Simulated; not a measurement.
Input:

Input:
```yaml
crystal:
  lattice:
    - [-3.0237959446, 3.0237959446, 5.7437790125]
    - [3.0237959446, -3.0237959446, 5.7437790125]
    - [3.0237959446, 3.0237959446, -5.7437790125]
  atoms:
    - { symbol: Cd, position: [0.25, 0.75, 0.5] }
    - { symbol: Cd, position: [0.5, 0.5, 0.0] }
    - { symbol: Ge, position: [0.0, 0.0, 0.0] }
    - { symbol: Ge, position: [0.75, 0.25, 0.5] }
    - { symbol: As, position: [0.875, 0.3482609215, 0.9732609215] }
    - { symbol: As, position: [0.6517390785, 0.625, 0.5267390785] }
    - { symbol: As, position: [0.375, 0.9017390785, 0.0267390785] }
    - { symbol: As, position: [0.0982609215, 0.125, 0.4732609215] }
kpoints:
  mp_grid: { grid: [10, 10, 10] }
  band_path:
    path:
      - [[0.0, 0.0, 0.0], [0.0, 0.0, 0.5], [0.25, 0.25, 0.25], [0.0, 0.5, 0.0], [0.0, 0.0, 0.0], [0.5, 0.5, -0.5], [0.3192866437, 0.6807133563, -0.3192866437]]  # Γ-X-P-N-Γ-M-S
      - [[-0.3192866437, 0.3192866437, 0.3192866437], [0.0, 0.0, 0.0]]  # S_0-Γ
      - [[0.0, 0.0, 0.5], [-0.1385732874, 0.1385732874, 0.5]]  # X-R
      - [[0.5, 0.5, -0.1385732874], [0.5, 0.5, -0.5]]  # G-M
    npoints: 12
basis: { xc_grid: 2 }
hamiltonian:
  xc: pbe
  pseudopotentials: { kind: paw }
scf:
  n_extra_bands: 16
  convergence: { dr2_threshold: 0.0000000001 }
  occupations: { method: gaussian, width: 0.05 }
checkpoint: { write: metal.run }
output:
  forces: true
  stress: true
  eigenvalues: true
  cutoff_correction: 700 eV
  dos:
    e_range: [-15.0, 12.0]
    de: 0.05
    nscf_kmesh: { grid: [15, 15, 15] }
    projected: { site_lists: { cell: [As, Cd, Ge] } }
```

Output (shortened):

```
Pseudopotential: Cd, paw, valence charge 20
Pseudopotential: Ge, paw, valence charge 14
Pseudopotential: As, paw, valence charge 15
Functional definition: PBE
Crystal: 8 atoms, lattice volume = 210.069 Å³
Basis set: ecut = 420 eV, 4091 PW (Γ), exchange–correlation on 96×96×96 points (8 copies of the dense FFT grid, shifted against one another)
Bands: 80, of which v1, the nominal top of the filled ones, is band 64 counted from 1 (63 counted from 0)
Symmetry: 8 space group operations
Space group: I-42d (ITA 122), of the structure as read, at distance tolerance 5.9e-5 Å
k-points: 102 of 1000 (time reversal used)
SCF iter   1: F=—  HF=-44524.195978 eV  |F-HF|=—  |Δ(HF+E_count)|=         —  Δρ=1.24e-3  dr2=5.43e-3  ethr=1.77e-3  ⟨swp⟩=5.9  Hψ=28286  notcnv=0  defer=71
preconditioner: auto → Resta (q_TF=auto, 2.512 Å⁻¹)
SCF iter   2: F=—  HF=-44524.196809 eV  |F-HF|=—  |Δ(HF+E_count)|=   8.31e-4  Δρ=6.51e-4  dr2=1.36e-3  ethr=4.24e-6  ⟨swp⟩=2.0  Hψ=12036  notcnv=0  defer=296
SCF iter   3: F=—  HF=-44524.196756 eV  |F-HF|=—  |Δ(HF+E_count)|=   5.34e-5  Δρ=2.04e-4  dr2=1.17e-4  ethr=1.06e-6  ⟨swp⟩=3.0  Hψ=13414  notcnv=0  defer=296
SCF iter   4: F=—  HF=-44524.196769 eV  |F-HF|=—  |Δ(HF+E_count)|=   1.33e-5  Δρ=8.98e-5  dr2=2.28e-5  ethr=9.12e-8  ⟨swp⟩=2.0  Hψ=12802  notcnv=0  defer=296
SCF iter   5: F=—  HF=-44524.196786 eV  |F-HF|=—  |Δ(HF+E_count)|=   1.66e-5  Δρ=3.02e-5  dr2=3.38e-6  ethr=1.78e-8  ⟨swp⟩=2.0  Hψ=10762  notcnv=0  defer=296
SCF iter   6: F=—  HF=-44524.196763 eV  |F-HF|=—  |Δ(HF+E_count)|=   2.23e-5  Δρ=1.58e-5  dr2=4.21e-7  ethr=2.64e-9  ⟨swp⟩=2.0  Hψ=10814  notcnv=0  defer=296
SCF iter   7: F=—  HF=-44524.196764 eV  |F-HF|=—  |Δ(HF+E_count)|=   1.70e-7  Δρ=5.66e-6  dr2=5.55e-8  ethr=3.29e-10  ⟨swp⟩=2.0  Hψ=13414  notcnv=0  defer=296
SCF iter   8: F=—  HF=-44524.196764 eV  |F-HF|=—  |Δ(HF+E_count)|=   1.19e-7  Δρ=1.35e-6  dr2=3.27e-9  ethr=4.33e-11  ⟨swp⟩=2.0  Hψ=10762  notcnv=0  defer=296
SCF iter  10: F=-44524.196764 eV  HF=-44524.196764 eV  |F-HF|=5.82e-11  |Δ(HF+E_count)|=  8.73e-11  Δρ=1.12e-7  dr2=2.45e-11  ethr=1.00e-12  ⟨swp⟩=9.1  Hψ=36702  notcnv=0
SCF 1 converged in 10 iterations: F = -44524.196764 eV  dr2 = 2.45e-11
NSCF: frozen V_eff on 112 k-points
NSCF: frozen V_eff on 288 k-points
SCF converged after 10 iterations
Free energy (F): -44524.196764 eV
Harris-Foulkes:  -44524.196764 eV  (|F-HF|=5.82e-11)
Internal energy: -44524.196706 eV  (E = F + TS)
E sigma→0 (E₀):  -44524.196735 eV
Entropy (-TS):   -0.000058 eV (-0.007 meV/atom)
Estimated correction to a cutoff of 700 eV: -0.010417 eV
Fermi energy:    8.060438 eV
--- Per-component energies (eV) ---
  E_band       = -2379.019691
  E_kinetic    = 1640.194696
  E_local      = -20314.055231  (includes V_loc(G=0)·N_el)
  E_nonlocal   = -1780.303040
  E_hartree    = 9868.470706
  E_xc         = -819.363363
  E_vxc        = -886.621266  (∫ρ·V_xc dr)
  E_paw        = -19545.476149  (= ΣΔE_a)
  E_vpaw       = -775.177187  (= ΣTr[D̂ρ^β])
  E_aug_tail   = 0.000673  (compensation charges beyond the density's cutoff)
  E_ewald      = -13573.664998
  E_smearing   = -0.000058  (= −TS)
  E_closure    =  0.000000  (closes the sum)
  Σ components = -44524.196764   (vs F -44524.196764, Δ=0.00e0)
  [band-id]    e_kinetic+e_local+e_nonlocal+2·e_hartree+e_vxc+e_vpaw+e_augmentation_tail = -2379.019943   (vs E_band -2379.019691, Δ=-2.52e-4)
--- Forces (eV/Å), atoms counted from 1 ---
  atom   1  Cd     0.00000000     0.00000000     0.00000000
  atom   2  Cd     0.00000000     0.00000000     0.00000000
  atom   3  Ge     0.00000000     0.00000000     0.00000000
  atom   4  Ge     0.00000000     0.00000000     0.00000000
  atom   5  As     0.00044570     0.00000000     0.00000000
  atom   6  As     0.00000000    -0.00044570     0.00000000
  atom   7  As    -0.00044570     0.00000000     0.00000000
  atom   8  As     0.00000000     0.00044570     0.00000000
  max |Σ_I F_I| component: 2.82e-17 eV/Å
--- Stress (GPa, compression-positive) ---
       -0.006219       0.000000       0.000000
        0.000000      -0.006219       0.000000
        0.000000       0.000000       0.002693
  P = ⅓ Tr σ = -0.0032 GPa (-0.032 kbar)
--- Band table (eV; the first three rows and the last of 102) ---
  k-point 0: bands = ["-94.2409", "-94.2409", "-55.3178", "-55.3176", "-55.2899", "-55.2899", "-55.2898", "-55.2898", "-27.2705", "-27.2704", "-27.2704", "-27.2703", "-27.2697", "-27.2693", "-27.2688", "-27.2688", "-27.2059", "-27.2055", "-27.2054", …
  k-point 1: bands = ["-94.2409", "-94.2409", "-55.3178", "-55.3176", "-55.2899", "-55.2899", "-55.2898", "-55.2898", "-27.2705", "-27.2704", "-27.2704", "-27.2703", "-27.2697", "-27.2693", "-27.2688", "-27.2688", "-27.2059", "-27.2055", "-27.2054", …
  k-point 2: bands = ["-94.2409", "-94.2409", "-55.3178", "-55.3176", "-55.2899", "-55.2899", "-55.2898", "-55.2898", "-27.2705", "-27.2704", "-27.2704", "-27.2703", "-27.2696", "-27.2692", "-27.2689", "-27.2688", "-27.2059", "-27.2055", "-27.2054", …
  k-point 101: bands = ["-94.2409", "-94.2409", "-55.3177", "-55.3177", "-55.2899", "-55.2899", "-55.2898", "-55.2898", "-27.2707", "-27.2707", "-27.2703", "-27.2703", "-27.2693", "-27.2693", "-27.2688", "-27.2688", "-27.2057", "-27.2057", "-27.2054", …
```

Cost: roughly 8 core-minutes on shared cores.

The PBE relaxation kept the symmetry of its start. The measured gap is 0.57 eV (direct; temperature not stated; as given in Sergey N. Rashkeev, Sukit Limpijumnong, Walter R. L. Lambrecht, Physical review. B, Condensed matter (1999), arXiv:cond-mat/9809378), which this level misses. Scalar-relativistic: spin–orbit coupling is off unless named, which matters more the heavier the elements.

Potentials: the later of the program's two PAW sets.

The program is a plane-wave DFT code.
